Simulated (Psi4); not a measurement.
**PBE0/def2-TZVPP run of H2CO (formaldehyde)**

What is the vertical ionisation energy of H2CO (formaldehyde) at PBE0/def2-TZVPP? 

Program for the calculation: Psi4 1.11.

**What was measured.**

From NIST CCCBDB, for the gas: vertical ionisation energy 10.88 eV; dipole moment 2.33 D.

The results are compared with them further down.

## 1. The structure to begin with

The species is H2CO (4 atoms), meant as a singlet with charge 0. As SMILES, `C=O`. The coordinates come from a PBE0-D4/def2-TZVP relaxation.

Bond lengths: C1–O2 1.195 Å, C1–H3 1.109 Å, C1–H4 1.109 Å. Angles: O2–C1–H3 122.0°, O2–C1–H4 122.0°, H3–C1–H4 116.0°.

## 2. Energy and forces at PBE0/def2-TZVPP

The input, input.json:

```json
{
 "schema_name": "qcschema_input",
 "schema_version": 1,
 "molecule": {
  "schema_name": "qcschema_molecule",
  "schema_version": 2,
  "symbols": ["C", "O", "H", "H"],
  "geometry": [-0.00529123, -0.0041574, -0.0062361, 1.30769048, 1.0287669, 1.51423754, -1.02952279, 1.05767971, -1.4938285, -0.27268748, -2.08228922, -0.01417295],
  "molecular_charge": 0,
  "molecular_multiplicity": 1,
  "fix_symmetry": "c1",
  "fix_com": true,
  "fix_orientation": true
 },
 "driver": "gradient",
 "model": {
  "method": "pbe0",
  "basis": "def2-TZVPP"
 },
 "keywords": {
  "puream": true,
  "e_convergence": 1e-09,
  "d_convergence": 1e-08,
  "scf_type": "pk",
  "dft_radial_points": 99,
  "dft_spherical_points": 590,
  "scf_properties": ["WIBERG_LOWDIN_INDICES", "QUADRUPOLE", "MULLIKEN_CHARGES"]
 }
}
```

Launch:

```bash
$ psi4 --qcschema input.json -n 1 --memory 1600MB
```

stdout:

```text
[...]
  Running in c1 symmetry.
[...]
  Nuclear repulsion =   31.458073210444926
[...]
  Multiplicity = 1
[...]
  Nalpha       = 8
  Nbeta        = 8
[...]
    Number of basis functions: 90
[...]
   @RKS iter   1:  -114.31096697701977   -3.85664e-01   5.77557e-03 DIIS/ADIIS
[...]
   @RKS iter  10:  -114.41933495190847   -6.39488e-13   1.61935e-09 DIIS
[...]
    Orbital Energies [Eh]
    ---------------------
    Doubly Occupied:
       1A    -19.226059     2A    -10.321864     3A     -1.099414
       4A     -0.656613     5A     -0.516876     6A     -0.474413
       7A     -0.423745     8A     -0.287239
[...]
  @RKS Final Energy:  -114.41933495190847
   => Energetics <=
    Nuclear Repulsion Energy =             31.4580732104449261
    One-Electron Energy =                -217.8418528732518382
    Two-Electron Energy =                  83.0302461746301503
    DFT Exchange-Correlation Energy =     -11.0658014637317024
    Empirical Dispersion Energy =           0.0000000000000000
    VV10 Nonlocal Energy =                  0.0000000000000000
    Total Energy =                       -114.4193349519084677
[...]
 Multipole Moments:
 ------------------------------------------------------------------------------------
     Multipole            Electronic (a.u.)      Nuclear  (a.u.)        Total (a.u.)
 ------------------------------------------------------------------------------------
 L = 1.  Multiply by 2.5417464519 to convert [e a0] to [Debye]
 Dipole X            :         -9.6554029            9.1275662           -0.5278367
 Dipole Y            :         -7.5957822            7.1805813           -0.4152009
 Dipole Z            :        -11.1797258           10.5684823           -0.6112435
 Magnitude           :                                                    0.9080870
 L = 2.  Multiply by 1.3450342976 to convert [e a0^2] to [Debye ang]
 Quadrupole XX       :        -24.1950086           14.8148788           -9.3801299
 Quadrupole XY       :        -10.8293924           10.2415103           -0.5878821
[...]
  Mulliken Charges: (a.u.)
   Center  Symbol    Alpha    Beta     Spin     Total
       1     C     2.94076  2.94076  0.00000  0.11847
       2     O     4.12437  4.12437  0.00000 -0.24874
       3     H     0.46743  0.46743  0.00000  0.06514
       4     H     0.46744  0.46744  0.00000  0.06512
   Total alpha =  8.00000, Total beta =  8.00000, Total charge = -0.00000
  Wiberg Bond Indices using Orthogonal Lowdin Orbitals:
[...]
  -Total Gradient:
     Atom            X                  Y                   Z
    ------   -----------------  -----------------  -----------------
       1        0.000333851498     0.000312222187     0.000367429237
       2        0.000062222549     0.000044130570     0.000076498599
       3       -0.000284320435     0.000208897692    -0.000395353221
       4       -0.000112032519    -0.000565469798    -0.000048897798
[...]
```

The result, in JSON:

```text
{
 "driver": "gradient",
 "model": {
  "method": "pbe0",
  "basis": "def2-TZVPP"
 },
 "success": true,
 "return_result": [0.00033385149842535267, 0.0003122221870444364, 0.00036742923681792883, 6.222254850818398e-05, 4.413057046387392e-05, 7.649859867703279e-05, -0.0002843204349527173, 0.0002088976924309316, -0.00039535322097919434, -0.00011203251855954055, -0.0005654697976947565, -4.8897798020607064e-05],
 "properties": {
  "calcinfo_nbasis": 90,
  "calcinfo_nmo": 90,
  "calcinfo_nalpha": 8,
  "calcinfo_nbeta": 8,
  "calcinfo_natom": 4,
  "nuclear_repulsion_energy": 31.458073210444926,
  "return_energy": -114.41933495190847,
  "return_gradient": [0.00033385149842535267, 0.0003122221870444364, 0.00036742923681792883, 6.222254850818398e-05, 4.413057046387392e-05, 7.649859867703279e-05, -0.0002843204349527173, 0.0002088976924309316, -0.00039535322097919434, -0.00011203251855954055, -0.0005654697976947565, -4.8897798020607064e-05],
  "scf_one_electron_energy": -217.84185287325184,
  "scf_two_electron_energy": 83.03024617463015,
  "scf_xc_energy": -11.065801463731702,
  "scf_dipole_moment": [-0.5278366914097621, -0.4152009345660872, -0.6112435257795497],
  "scf_total_energy": -114.41933495190847,
  "scf_total_gradient": [0.00033385149842535267, 0.0003122221870444364, 0.00036742923681792883, 6.222254850818398e-05, 4.413057046387392e-05, 7.649859867703279e-05, -0.0002843204349527173, 0.0002088976924309316, -0.00039535322097919434, -0.00011203251855954055, -0.0005654697976947565, -4.8897798020607064e-05],
  "scf_iterations": 10
 }
}
```

It took 11 s on 1 thread of AMD EPYC 9B14 (Zen 4), shared host; peak memory 0.89 GiB.

## 3. The doublet cation at the same level

The input, calc.py:

```python
import psi4

psi4.set_memory('1600 MB')
psi4.set_num_threads(1)
psi4.core.set_output_file('ch2o.out', False)

molecule = psi4.geometry("""
1 2
C     -0.00529123    -0.00415740    -0.00623610
O      1.30769048     1.02876690     1.51423754
H     -1.02952279     1.05767971    -1.49382850
H     -0.27268748    -2.08228922    -0.01417295
units au
symmetry c1
no_reorient
no_com
""")

psi4.set_options({
    'reference': 'uks',
    'puream': True,
    'e_convergence': 1e-09,
    'd_convergence': 1e-08,
    'scf_type': 'pk',
    'dft_radial_points': 99,
    'dft_spherical_points': 590,
    'maxiter': 100,
})

result, w = psi4.gradient('pbe0/def2-TZVPP', molecule=molecule, return_wfn=True)
psi4.oeprop(w, 'WIBERG_LOWDIN_INDICES', 'MULLIKEN_CHARGES', 'MAYER_INDICES', title='PBE0')
print('gradient / Eh bohr^-1')
print(result.np.round(6))
print(f'energy = {w.energy():.10f} Eh')
for k, v in sorted(psi4.core.scalar_variables().items()):
    print(f'{k:45s} {v:18.10f}')
```

Launch:

```bash
$ python calc.py
```

ch2o.out, cut to the lines that bear on the results:

```text
[...]
  Running in c1 symmetry.
[...]
  Nuclear repulsion =   31.458073210444926
[...]
  Multiplicity = 2
[...]
  Nalpha       = 8
  Nbeta        = 7
[...]
    Number of basis functions: 90
[...]
   @UKS iter   1:  -114.00451966894636   -7.92164e-02   2.18489e-03 DIIS/ADIIS
[...]
   @UKS iter  12:  -114.02434799145365   -5.32907e-12   1.86312e-09 DIIS
[...]
   @S^2 Observed:                7.595556367E-01
[...]
  @UKS Final Energy:  -114.02434799145365
   => Energetics <=
    Nuclear Repulsion Energy =             31.4580732104449261
    One-Electron Energy =                -211.8027310631818239
    Two-Electron Energy =                  77.1053102656614868
    DFT Exchange-Correlation Energy =     -10.7850004043782448
    Empirical Dispersion Energy =           0.0000000000000000
    VV10 Nonlocal Energy =                  0.0000000000000000
    Total Energy =                       -114.0243479914536522
[...]
 Multipole Moments:
 ------------------------------------------------------------------------------------
     Multipole            Electronic (a.u.)      Nuclear  (a.u.)        Total (a.u.)
 ------------------------------------------------------------------------------------
 L = 1.  Multiply by 2.5417464519 to convert [e a0] to [Debye]
 Dipole X            :         -9.2721772            9.1275662           -0.1446110
 Dipole Y            :         -7.2943973            7.1805813           -0.1138160
 Dipole Z            :        -10.7360074           10.5684823           -0.1675252
 Magnitude           :                                                    0.2488596
[...]
  -Total Gradient:
     Atom            X                  Y                   Z
    ------   -----------------  -----------------  -----------------
       1       -0.009333018141    -0.007299811738    -0.010823250566
       2        0.011066630247     0.008706129416     0.012818208996
       3        0.000723484763    -0.007265482442     0.002105895294
       4       -0.002457322285     0.005858987523    -0.004101114929
[...]
  Mulliken Charges: (a.u.)
   Center  Symbol    Alpha    Beta     Spin     Total
       1     C     2.79288  2.89551 -0.10262  0.31161
       2     O     4.31123  3.48363  0.82760  0.20515
       3     H     0.44794  0.31046  0.13749  0.24160
       4     H     0.44795  0.31041  0.13753  0.24164
   Total alpha =  8.00000, Total beta =  7.00000, Total charge =  1.00000
[...]
```

Standard output:

```text
gradient / Eh bohr^-1
[[-0.009333 -0.0073   -0.010823]
 [ 0.011067  0.008706  0.012818]
 [ 0.000723 -0.007265  0.002106]
 [-0.002457  0.005859 -0.004101]]
energy = -114.0243479915 Eh
CURRENT ENERGY                                   -114.0243479915
CURRENT REFERENCE ENERGY                         -114.0243479915
DD SOLVATION ENERGY                                 0.0000000000
DFT FUNCTIONAL TOTAL ENERGY                      -114.0243479915
DFT TOTAL ENERGY                                 -114.0243479915
DFT VV10 ENERGY                                     0.0000000000
DFT XC ENERGY                                     -10.7850004044
GRID ELECTRONS ALPHA                                8.0000000137
GRID ELECTRONS BETA                                 7.0000000105
GRID ELECTRONS TOTAL                               15.0000000242
NUCLEAR REPULSION ENERGY                           31.4580732104
ONE-ELECTRON ENERGY                              -211.8027310632
PCM POLARIZATION ENERGY                             0.0000000000
PE ENERGY                                           0.0000000000
SCF ITERATION ENERGY                             -114.0243479915
SCF ITERATIONS                                     12.0000000000
SCF TOTAL ENERGY                                 -114.0243479915
TWO-ELECTRON ENERGY                                77.1053102657
XC GRID RADIAL POINTS                              99.0000000000
XC GRID SPHERICAL POINTS                          590.0000000000
XC GRID TOTAL POINTS                           225294.0000000000
```

It took 17 s on 1 thread of AMD EPYC 9B14 (Zen 4), shared host; peak memory 0.89 GiB.

## 4. Outcome

Level: PBE0/def2-TZVPP.

| quantity | value |
| --- | --- |
| singlet H2CO: total energy | -114.41933 Eh |
| singlet H2CO: dipole moment | 2.31 D |
| singlet H2CO: HOMO energy | -7.82 eV |
| singlet H2CO: LUMO energy | -1.25 eV |
| singlet H2CO: HOMO–LUMO gap | 6.56 eV |
| singlet H2CO: largest force on an atom | 0.030 eV/Å |
| doublet cation: total energy | -114.02435 Eh |
| doublet cation: HOMO energy (highest over α and β) | -19.26 eV |
| doublet cation: LUMO energy (lowest over α and β) | -13.68 eV |
| doublet cation: ⟨S²⟩ | 0.760 |
| doublet cation: largest force on an atom | 0.979 eV/Å |
| vertical ionisation energy (to the doublet cation) | 10.748 eV |

What this shows: The vertical ionisation energy comes to 10.75 eV (248 kcal/mol). −ε(HOMO) before ionisation, 7.82 eV, is 2.93 eV below this ionisation energy. The measured vertical value is 10.88 eV (NIST CCCBDB): this level is 0.13 eV (1.2 %) too low. Mulliken charges (singlet H2CO) run from -0.25 on O2 to +0.12 on C1; they depend strongly on the basis. At PBE0/def2-TZVPP: The measured dipole moment is 2.33 D (NIST CCCBDB); the computed value is 0.02 D (0.9 %) too low. Mulliken charges (doublet cation) run from +0.21 on O2 to +0.31 on C1; they depend strongly on the basis.
